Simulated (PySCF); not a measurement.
**BCCD(T)/6-31G run of H2O (water)**

Aim: the energy change on altering one bond length of H2O (water) at BCCD(T)/6-31G, from 2 runs. The job is set up through a Python script.

The calculation is run with PySCF 2.14.0.

8 further runs of the same task are left out: 8 set aside as unsound or not needed.

**Experimental background.**

The water molecule has been measured as vapour, isolated in solid neon, and enclosed singly in $\mathrm{C_{60}}$, where the cage alters its properties.

Infrared absorption of solid $\mathrm{H_2O@C_{60}}$ at 5 K puts the bending fundamental $\nu_2$ at $1569.2\ \mathrm{cm^{-1}}$ for ortho and $1571.0\ \mathrm{cm^{-1}}$ for para water, and the symmetric stretch $\nu_1$ at $3573.2$ and $3573.7\ \mathrm{cm^{-1}}$ respectively [2]. The antisymmetric stretch $\nu_3$, an average of two rovibrational lines, is $3659.6\ \mathrm{cm^{-1}}$ [2]. Combination bands lie at $5205.2$ ($\nu_2+\nu_3$), $6716.6$ ($2\nu_2+\nu_3$, 10 K) and $7065.8\ \mathrm{cm^{-1}}$ ($\nu_1+\nu_3$) [2]. The overtones $2\nu_2$, $3105.5\ \mathrm{cm^{-1}}$ at 10 K, and $2\nu_1$, $7027.0\ \mathrm{cm^{-1}}$, are estimates from para lines less their rotational energy [2]. Relative to free water, the cage lowers the bend and its overtone by 1.6% and the other frequencies by about 2.4% [2]. In solid neon at 6.5 K, a water band in the bending region appears at $1595.9\ \mathrm{cm^{-1}}$ [3]. Anharmonicity places the fundamentals of free water below its harmonic wavenumbers, by roughly $180\ \mathrm{cm^{-1}}$ for the stretches and $50\ \mathrm{cm^{-1}}$ for the bend, and the cage shift is additional.

The caged molecule also absorbs at $110\ \mathrm{cm^{-1}}$ through quantised motion of its centre of mass [2]. Fitted ground-state rotational constants, which absorb translation–rotation coupling, are $A=24.15\pm0.17$, $B=15.3\pm0.8$ and $C=8.48\pm0.07\ \mathrm{cm^{-1}}$ [2]. The dipole moment is $0.50\pm0.05$ D from infrared intensities, against $0.51\pm0.05$ D from earlier dielectric measurements [2]. Both are about a quarter of the free-molecule value, a reduction ascribed to the opposing dipole induced in the cage [2].

For $\mathrm{H_2{}^{17}O}$ vapour at 0.1–0.3 Pa, Lamb-dip spectroscopy gives $216698971.73\pm0.02$ MHz for the $1_{11}\leftarrow0_{00}$ line of the $(200)\leftarrow(000)$ overtone, with hyperfine structure removed [4]. This is a single rovibrational line, not the band origin. The $^{17}\mathrm{O}$ quadrupole coupling constants in the excited (200) state are $\chi_{aa}=-8.86\pm0.09$ and $\chi_{bb}=-1.86\pm0.14$ MHz, with $3\sigma$ uncertainties [4].

Electron impact gives an appearance energy of $12.6\pm0.5$ eV for $\mathrm{H_2O^+}$, measured on residual water from a copper carboxylate sample [5]. Emission from excited $\mathrm{H_2O^+}$ in high bending levels begins at $15.8\pm0.3$ eV, compared with an earlier $15.0\pm0.5$ eV [1]; these are not lowest ionisation energies.

Dissociation to $\mathrm{OH}(A\,^2\Sigma^+)$ has an emission threshold of $9.4\pm0.3$ eV, just above the thermochemical minimum, while an earlier measurement gave $9.0\pm0.3$ eV [1]. The two agree within their uncertainties. Balmer-$\alpha$ emission from the hydrogen fragment starts at $17.74\pm0.3$ eV, and emission from $\mathrm{OH^+}(A\,^3\Pi)$ at about $23.0\pm0.3$ eV [1]. The latter exceeds its thermochemical minimum by more than 1 eV, so it is better read as an onset of detectable emission than as a reaction energy.

Sources

[1] "Diagnostics of collisions between electrons and water molecules in near-ultraviolet and visible wavelengths" (2019, arXiv:1909.08878)
[2] "Infrared spectroscopy of endohedral water in C$_{60}$" (2021, arXiv:2102.06389)
[3] "Separate silicate and carbonaceous solids formed from mixed atomic and molecular species diffusing in neon ice" (2020, arXiv:2002.10728)
[4] "Hyperfine-Resolved Near-Infrared Spectra of H217O" (2021, doi:10.1021/acs.jpca.1c05681)
[5] "Electron interaction with copper(II) carboxylate compounds" (2018, doi:10.3762/bjnano.9.38)

The runs below aren't set against these values.

## (1) The molecule

H2O: 3 atoms, total charge 0, spin state singlet. SMILES: `O`. Geometry: relaxed at PBE0-D4/def2-TZVP.

Bond lengths: O1–H2 0.960 Å, O1–H3 0.960 Å. Angles: H2–O1–H3 105.1°.

## (2) The energy at BCCD(T)/6-31G

job.py reads:

```python
from pyscf import gto, scf, cc
from pyscf.cc.bccd import bccd_kernel_

molecule = gto.Mole()
molecule.atom = 'O -0.302700 0.200200 -0.140600; H 0.466500 0.548400 0.315300; H -0.163800 -0.748600 -0.174700'
molecule.basis = '6-31g'
molecule.charge = 0
molecule.verbose = 3
molecule.spin = 0
molecule.max_memory = 1860
molecule.build()

mf = scf.RHF(molecule)
mf.conv_tol = 1e-10
mf.kernel()
if not mf.converged:
    mf = mf.newton().run(mf.mo_coeff, mf.mo_occ)

mycc = cc.CCSD(mf, frozen=1).run()
mycc = bccd_kernel_(mycc, diis=True)
e_t = mycc.ccsd_t()
energy = mycc.e_tot + e_t
print('E = %.10f Eh' % energy)
```

On the command line:

```bash
$ OMP_NUM_THREADS=1 python job.py
```

Standard output:

```text
converged SCF energy = -75.9841486357841
E(CCSD) = -76.11874680230021  E_corr = -0.1345981665161116
BCCD loop starts.

******** <class 'pyscf.cc.ccsd.CCSD'> ********
CC2 = 0
CCSD nocc = 4, nmo = 12
frozen orbitals 1
max_cycle = 50
direct = 0
conv_tol = 1e-07
conv_tol_normt = 1e-05
diis_space = 6
diis_start_cycle = 0
diis_start_energy_diff = 1e+09
Init E_corr(CCSD) = -0.134535814320521
cycle = 1  E_corr(CCSD) = -0.135900781544447  dE = -0.00136496722  norm(t1,t2) = 0.0164748
cycle = 2  E_corr(CCSD) = -0.135430171955873  dE = 0.000470609589  norm(t1,t2) = 0.00285457
cycle = 3  E_corr(CCSD) = -0.135395061520029  dE = 3.51104358e-05  norm(t1,t2) = 0.00123396
cycle = 4  E_corr(CCSD) = -0.135356578302725  dE = 3.84832173e-05  norm(t1,t2) = 0.000378097
cycle = 5  E_corr(CCSD) = -0.135355175501631  dE = 1.40280109e-06  norm(t1,t2) = 0.000149287
cycle = 6  E_corr(CCSD) = -0.13535608998315  dE = -9.14481519e-07  norm(t1,t2) = 1.65932e-05
cycle = 7  E_corr(CCSD) = -0.135356445686466  dE = -3.55703316e-07  norm(t1,t2) = 4.08165e-06
cycle = 8  E_corr(CCSD) = -0.135356541651799  dE = -9.59653327e-08  norm(t1,t2) = 6.15896e-07
CCSD converged
E(CCSD) = -76.11862393162842  E_corr = -0.1353565416517989
BCC iter:    0  E:     -76.118623931628  dE:    1.229e-04  |t1|:    1.713e-03

******** <class 'pyscf.cc.ccsd.CCSD'> ********
CC2 = 0
CCSD nocc = 4, nmo = 12
frozen orbitals 1
max_cycle = 50
direct = 0
conv_tol = 1e-07
conv_tol_normt = 1e-05
diis_space = 6
diis_start_cycle = 0
diis_start_energy_diff = 1e+09
Init E_corr(CCSD) = -0.135320158018267
cycle = 1  E_corr(CCSD) = -0.135271362571567  dE = 4.87954467e-05  norm(t1,t2) = 0.00206824
cycle = 2  E_corr(CCSD) = -0.135294031152819  dE = -2.26685813e-05  norm(t1,t2) = 0.00018419
cycle = 3  E_corr(CCSD) = -0.135293596903912  dE = 4.34248907e-07  norm(t1,t2) = 6.20674e-05
cycle = 4  E_corr(CCSD) = -0.135295505765638  dE = -1.90886173e-06  norm(t1,t2) = 2.46886e-05
cycle = 5  E_corr(CCSD) = -0.135295337296326  dE = 1.68469313e-07  norm(t1,t2) = 4.96415e-06
cycle = 6  E_corr(CCSD) = -0.135295294063677  dE = 4.32326487e-08  norm(t1,t2) = 1.74723e-06
CCSD converged
E(CCSD) = -76.11862900536465  E_corr = -0.1352952940636773
BCC iter:    1  E:     -76.118629005365  dE:   -5.074e-06  |t1|:    2.968e-04

******** <class 'pyscf.cc.ccsd.CCSD'> ********
CC2 = 0
CCSD nocc = 4, nmo = 12
frozen orbitals 1
max_cycle = 50
direct = 0
conv_tol = 1e-07
conv_tol_normt = 1e-05
diis_space = 6
diis_start_cycle = 0
diis_start_energy_diff = 1e+09
Init E_corr(CCSD) = -0.13529784630257
cycle = 1  E_corr(CCSD) = -0.135304956268558  dE = -7.10996599e-06  norm(t1,t2) = 0.000315944
cycle = 2  E_corr(CCSD) = -0.135301859823475  dE = 3.09644508e-06  norm(t1,t2) = 2.69171e-05
cycle = 3  E_corr(CCSD) = -0.135301931001245  dE = -7.11777702e-08  norm(t1,t2) = 5.49143e-06
CCSD converged
E(CCSD) = -76.11862850063758  E_corr = -0.135301931001245
BCC iter:    2  E:     -76.118628500638  dE:    5.047e-07  |t1|:    3.493e-06
CCSD(T) correction = -0.00110022168977813
E = -76.1197287223 Eh
```

Wall time 0.73 s (1 thread of Intel Xeon Platinum 8375C at 2.90GHz (Ice Lake), shared host); peak memory 0.1 GiB.

## (3) The distorted shape

calc.py reads:

```python
from pyscf import gto, scf, cc
from pyscf.cc.bccd import bccd_kernel_

mol = gto.M(
    atom='''
O       -0.469374       1.338718      -0.099682
H        0.299826       1.686918       0.356218
H       -0.163800      -0.748600      -0.174700
''',
    verbose=3,
    basis='6-31g',
    max_memory=1860,
)

myscf = scf.RHF(mol)
myscf.conv_tol = 1e-10
myscf.kernel()
if not myscf.converged:
    myscf = myscf.newton().run(myscf.mo_coeff, myscf.mo_occ)

mycc = cc.CCSD(myscf, frozen=1).run()
mycc = bccd_kernel_(mycc, diis=True)
e_t = mycc.ccsd_t()
energy = mycc.e_tot + e_t
print(f'total energy: {energy:.8f} hartree')
```

On the command line:

```bash
$ OMP_NUM_THREADS=1 python calc.py
```

Standard output:

```text
converged SCF energy = -75.7466586944224
E(CCSD) = -75.96815226075707  E_corr = -0.221493566334672
BCCD loop starts.

[... 25 lines left out ...]
CCSD converged
[... 27 lines left out ...]
CCSD converged
[... 26 lines left out ...]
CCSD converged
[... 3 lines left out ...]
******** <class 'pyscf.cc.ccsd.CCSD'> ********
CC2 = 0
CCSD nocc = 4, nmo = 12
frozen orbitals 1
max_cycle = 50
direct = 0
conv_tol = 1e-07
conv_tol_normt = 1e-05
diis_space = 6
diis_start_cycle = 0
diis_start_energy_diff = 1e+09
Init E_corr(CCSD) = -0.23345016271227
cycle = 1  E_corr(CCSD) = -0.233455077076242  dE = -4.91436397e-06  norm(t1,t2) = 0.000242656
cycle = 2  E_corr(CCSD) = -0.233456176280879  dE = -1.09920464e-06  norm(t1,t2) = 0.000101087
cycle = 3  E_corr(CCSD) = -0.233454376133486  dE = 1.80014739e-06  norm(t1,t2) = 5.58614e-05
cycle = 4  E_corr(CCSD) = -0.233455080463876  dE = -7.0433039e-07  norm(t1,t2) = 3.01621e-06
cycle = 5  E_corr(CCSD) = -0.233454829212907  dE = 2.51250969e-07  norm(t1,t2) = 1.39173e-06
cycle = 6  E_corr(CCSD) = -0.233454796188213  dE = 3.30246941e-08  norm(t1,t2) = 4.24371e-07
CCSD converged
E(CCSD) = -75.96783428131846  E_corr = -0.2334547961882127
BCC iter:    3  E:     -75.967834281318  dE:    7.169e-07  |t1|:    4.907e-06
CCSD(T) correction = -0.00862240589089516
total energy: -75.97645669 hartree
```

It took 0.97 s on 1 thread of Intel Xeon Platinum 8375C at 2.90GHz (Ice Lake), shared host; peak memory 0.1 GiB.

## (4) What came out

At BCCD(T)/6-31G, 1 core orbital frozen:

```
                                                         quantity         value
                                        first shape: total energy  -76.11973 Eh
          first shape: correlation energy (1 core orbital frozen)    -135.6 mEh
                                      first shape: (T) correction     -1.10 mEh
                                    distorted shape: total energy  -75.97646 Eh
      distorted shape: correlation energy (1 core orbital frozen)    -229.8 mEh
                                  distorted shape: (T) correction     -8.62 mEh
energy change with the O1–H3 bond stretched from 0.960 to 2.111 Å      3.899 eV
```

What this shows: With the O1–H3 bond stretched from 0.960 to 2.111 Å the energy rises by 3.90 eV (376 kJ/mol). The first shape isn't relaxed at this level, so the change isn't measured from a minimum. A restricted reference can't describe the breaking bond well at this length. The triples (first shape) make up 0.8 % of the correlation energy. The triples (distorted shape) make up 3.8 % of the correlation energy.
